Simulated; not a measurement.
PbO$_{2}$ (rutile, P4_2/mnm), PBE in a plane-wave PAW code, all energies at zero smearing, with the estimated change up to a 700 eV cutoff added, with one set of potentials and settings (totals compare only within such a set). Cell of 6 atoms (2 Pb, 4 O): -26077.486 eV.

```
element                            reference phase  E (eV/atom)
-------  -----------------------------------------  -----------
Pb                      Fm-3m, 1 atoms in the cell  -11906.4191
O        C2/m, 4 atoms in the cell, spin-polarised    -565.0000
```

Formation energy per atom, worked out: (-26077.486 − 2×(-11906.4191) − 4×(-565.0000))/6 = -0.775 eV/atom (-75 kJ per mol of atoms), at 0 K, without zero-point energy or fitted corrections.

Measured, for comparison: ΔH_f (eV/atom) -0.95 [room temperature; 298 K; as given in arXiv:1811.08952] against -0.77. The calculation is for a static lattice.

The PBE relaxation kept the symmetry of its start; of distortions, only those at the zone centre were tested. The references are the lowest solids computed at this level, not always the standard phases (solids in place of the gases). Spin–orbit coupling is left out wherever it is not named.

Potentials: the later of the program's two PAW sets.
